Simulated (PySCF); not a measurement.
# PBE0/STO-3G run of H2O2 (hydrogen peroxide)

What is the energy change on altering one bond length of H2O2 (hydrogen peroxide) at PBE0/STO-3G? The job is set up through a Python script.

Program for the calculation: PySCF 2.14.0.

8 further runs of the same task are left out: 8 set aside as unsound or not needed.

**What is known from experiment.**

Hydrogen peroxide is a twisted chain in which a single O–O bond joins two hydroxyl groups turned out of a common plane. In the gas the O–O bond is 1.4518 ± 0.0006 Å long and the O–H bond 0.962 ± 0.001 Å, with an H–O–O angle of 100.0 ± 0.1° and a dihedral angle of 113.7 ± 0.2° [2]. These are equilibrium parameters, fitted to the rotational constants of HOOH, HOOD and DOOD after coupled-cluster corrections for vibration [2]. They can be compared directly with a computed minimum, though they are not wholly independent of theory.

The measured rotational constants describe the vibrating molecule. For the ground state of HOOH, A, B and C are 301730.35, 26168.41 and 25158.11 MHz, and for DOOD 165084.51, 23328.73 and 22018.50 MHz, all quoted from earlier work [2]. Vibrational averaging places them below the constants of the static equilibrium structure, so a calculation at the minimum should give larger ones.

The two hydroxyl groups can also tunnel through the trans barrier between mirror-image forms, which splits the ground state. In HOOD, studied by submillimetre and far-infrared spectroscopy in a flowing gas of mixed isotopologues at room temperature, the splitting is 173461.54 ± 0.02 MHz [2], or roughly 6 cm⁻¹. The fit includes interaction between the two sublevels and gives each its own constants: A, B and C are 212836.71, 24848.38 and 23397.99 MHz in the lower, and 212665.34, 24812.97 and 23447.92 MHz in the upper, with fit uncertainties below 0.1 MHz [2]. A static calculation has no such splitting; it appears only when the torsional motion is solved on the potential. It also depends strongly on isotope, and in HOOH is roughly twice as large.

The infrared bands belong to H₂O₂ in ices and are doubtful as frequencies of the free molecule. After electron-irradiated water ice had been warmed to 170 K and most of the water had sublimed, the residue showed the asymmetric bend at 1389 cm⁻¹, the symmetric bend at 1454 cm⁻¹ and their combination at 2848 cm⁻¹ [3]. In the crystalline water ice at 12 K the combination band lay at 2851 ± 2 cm⁻¹ and was about 45 cm⁻¹ wide [3]. Hydrogen bonding stiffens the bends, the asymmetric one most, and so puts them well above their gas-phase positions. H₂¹⁸O₂, formed at 10 K in an ice grown from acetylene, ¹⁸O₂ and hydrogen atoms, absorbed at 832 and 1384 cm⁻¹ in reflection–absorption spectra [1]; the lower band is probably the O–O stretch.

Sources

[1] "Formation of complex molecules in translucent clouds: Acetaldehyde, vinyl alcohol, ketene, and ethanol via nonenergetic processing of C2H2 ice" (2020, arXiv:2002.06971)
[2] "Accidental Interaction in the Torsional Spectrum of Singly Deuterated Hydrogen Peroxide HOOD" (2021, arXiv:2105.09186)
[3] "Formation of Hydrogen, Oxygen, and Hydrogen Peroxide in Electron Irradiated Crystalline Water Ice" (2005, arXiv:astro-ph/0511548)

The runs below aren't set against these values.

**1. Starting point**

The species is H2O2 (4 atoms), meant as a singlet with charge 0. As SMILES, `OO`. Geometry: relaxed at PBE0-D4/def2-TZVP.

Bond lengths: O1–O2 1.426 Å, O1–H3 0.965 Å, O2–H4 0.965 Å. Angles: O1–O2–H4 101.1°, O2–O1–H3 101.1°.

**2. A single-point energy at PBE0/STO-3G**

Contents of input.py:

```python
from pyscf import gto, dft

mol = gto.M(
    atom=[
    ('O', (-0.486800, -0.581100, 0.030600)),
    ('O', (0.048300, 0.728400, 0.206900)),
    ('H', (0.186400, -1.117000, 0.467400)),
    ('H', (0.252100, 0.969800, -0.704900)),
],
    charge=0,
    basis='sto-3g',
    verbose=3,
    max_memory=1860,
    spin=0,
)

calc0 = dft.RKS(mol)
calc0.xc = 'pbe0'
calc0.conv_tol = 1e-10
calc0.grids.level = 5
calc0.kernel()
if not calc0.converged:
    calc0 = calc0.newton().run(calc0.mo_coeff, calc0.mo_occ)

etot = calc0.e_tot
print('E = %.10f Eh' % etot)
```

Run with:

```sh
$ OMP_NUM_THREADS=1 python input.py
```

The program printed:

```text
converged SCF energy = -149.310304780702
E = -149.3103047807 Eh
```

Wall time 1.3 s (1 thread of Arm Neoverse V2, shared host); peak memory 0.17 GiB.

**3. The distorted shape, same level**

Contents of calc.py:

```python
from pyscf import gto, dft

molecule = gto.M(
    atom=[
    ('O', (-0.588706, -0.701807, 0.486527)),
    ('O', (-0.053606, 0.607693, 0.662827)),
    ('H', (0.084494, -1.237707, 0.923327)),
    ('H', (0.252100, 0.969800, -0.704900)),
],
    basis='sto-3g',
    charge=0,
    verbose=4,
    max_memory=1860,
    spin=0,
)

mf = dft.RKS(molecule)
mf.xc = 'pbe0'
mf.conv_tol = 1e-10
mf.grids.level = 5
mf.kernel()
if not mf.converged:
    mf = mf.newton().run(mf.mo_coeff, mf.mo_occ)

e_final = mf.e_tot
print('E = %.10f Eh' % e_final)
```

Run with:

```sh
$ OMP_NUM_THREADS=1 python calc.py
```

The program printed:

```text
PySCF version 2.14.0

[INPUT] num. atoms = 4
[INPUT] num. electrons = 18
[INPUT] charge = 0
[INPUT] spin (= nelec alpha-beta = 2S) = 0
[INPUT] symmetry False subgroup None
[INPUT] Mole.unit = angstrom
[INPUT] Symbol           X                Y                Z      unit          X                Y                Z       unit  Magmom
[INPUT]  1 O     -0.588706000000  -0.701807000000   0.486527000000 AA   -1.112493107888  -1.326223022303   0.919402782206 Bohr   0.0
[INPUT]  2 O     -0.053606000000   0.607693000000   0.662827000000 AA   -0.101300658633   1.148373337815   1.252561497967 Bohr   0.0
[INPUT]  3 H      0.084494000000  -1.237707000000   0.923327000000 AA    0.159670519169  -2.338927252457   1.744835153416 Bohr   0.0
[INPUT]  4 H      0.252100000000   0.969800000000  -0.704900000000 AA    0.476399956003   1.832656395603  -1.332067945206 Bohr   0.0

nuclear repulsion = 35.4353238464657
number of shells = 8
number of NR pGTOs = 36
number of NR cGTOs = 12
basis = sto-3g
ecp = {}

******** <class 'pyscf.dft.rks.RKS'> ********
method = RKS
initial guess = minao
damping factor = 0
level_shift factor = 0
DIIS = <class 'pyscf.scf.diis.CDIIS'>
diis_start_cycle = 1
diis_space = 8
diis_damp = 0
SCF conv_tol = 1e-10
SCF conv_tol_grad = None
SCF max_cycles = 50
direct_scf = True
direct_scf_tol = 1e-13
XC library pyscf.dft.libxc version 7.0.0
    S. Lehtola, C. Steigemann, M. J.T. Oliveira, and M. A.L. Marques.,  SoftwareX 7, 1–5 (2018)
XC functionals = pbe0
radial grids:
    Treutler-Ahlrichs [JCP 102, 346 (1995); DOI:10.1063/1.469408] (M4) radial grids

becke partition: Becke, JCP 88, 2547 (1988); DOI:10.1063/1.454033
pruning grids: <function nwchem_prune>
grids dens level: 5
symmetrized grids: False
atomic radii adjust function: <function treutler_atomic_radii_adjust>
small_rho_cutoff = 0
Set gradient conv threshold to 1e-05
Initial guess from minao.
tot grids = 133040
init E= -149.18693179385
  HOMO = -0.261332535554775  LUMO = -0.0132124878305304  gap/eV = 6.75169
cycle= 1 E= -149.17156718507  delta_E= 0.0154  |g|= 0.366  |ddm|= 2.41
  HOMO = -0.0265739883785123  LUMO = 0.129728929667007  gap/eV = 4.25322
cycle= 2 E= -149.131793096396  delta_E= 0.0398  |g|= 0.451  |ddm|= 1.54
  HOMO = -0.141511722574574  LUMO = 0.0982482342960224  gap/eV = 6.52420
cycle= 3 E= -149.24244314419  delta_E= -0.111  |g|= 0.0951  |ddm|= 0.952
  HOMO = -0.146000273087941  LUMO = 0.100942573871356  gap/eV = 6.71966
cycle= 4 E= -149.245387543583  delta_E= -0.00294  |g|= 0.0281  |ddm|= 0.128
  HOMO = -0.145960728840421  LUMO = 0.096142704032632  gap/eV = 6.58797
cycle= 5 E= -149.245693089656  delta_E= -0.000306  |g|= 0.00205  |ddm|= 0.0443
  HOMO = -0.145975481640409  LUMO = 0.0971938213802114  gap/eV = 6.61697
cycle= 6 E= -149.245694838562  delta_E= -1.75e-06  |g|= 0.000276  |ddm|= 0.00338
  HOMO = -0.145956457771359  LUMO = 0.097120928178432  gap/eV = 6.61447
cycle= 7 E= -149.245694888341  delta_E= -4.98e-08  |g|= 2.72e-05  |ddm|= 0.000589
  HOMO = -0.145948445459933  LUMO = 0.0971181015864049  gap/eV = 6.61418
cycle= 8 E= -149.245694889342  delta_E= -1e-09  |g|= 3.21e-06  |ddm|= 0.000142
  HOMO = -0.145949048843807  LUMO = 0.0971174891270378  gap/eV = 6.61418
cycle= 9 E= -149.245694889359  delta_E= -1.65e-11  |g|= 5.55e-07  |ddm|= 1.85e-05
  HOMO = -0.145949115783374  LUMO = 0.0971175760752432  gap/eV = 6.61418
Extra cycle  E= -149.245694889359  delta_E= -1.71e-13  |g|= 5.67e-07  |ddm|= 2.95e-06
converged SCF energy = -149.245694889359
E = -149.2456948894 Eh
```

It took 1.5 s on 1 thread of Arm Neoverse V2, shared host; peak memory 0.17 GiB.

**4. Outcome**

At PBE0/STO-3G:

| quantity | value |
| --- | --- |
| first shape: total energy | -149.31030 Eh |
| first shape: dipole moment | 1.52 D |
| first shape: HOMO energy | -3.84 eV |
| first shape: LUMO energy | 6.53 eV |
| first shape: HOMO–LUMO gap | 10.37 eV |
| distorted shape: total energy | -149.24569 Eh |
| distorted shape: dipole moment | 1.34 D |
| distorted shape: HOMO energy | -3.97 eV |
| distorted shape: LUMO energy | 2.64 eV |
| distorted shape: HOMO–LUMO gap | 6.61 eV |
| energy change with the O2–H4 bond stretched from 0.965 to 1.447 Å | 1.758 eV |

With the O2–H4 bond stretched from 0.965 to 1.447 Å the energy rises by 1.76 eV (41 kcal/mol). The first shape isn't relaxed at this level, so the change isn't measured from a minimum. The minimal basis adds a large error of its own.
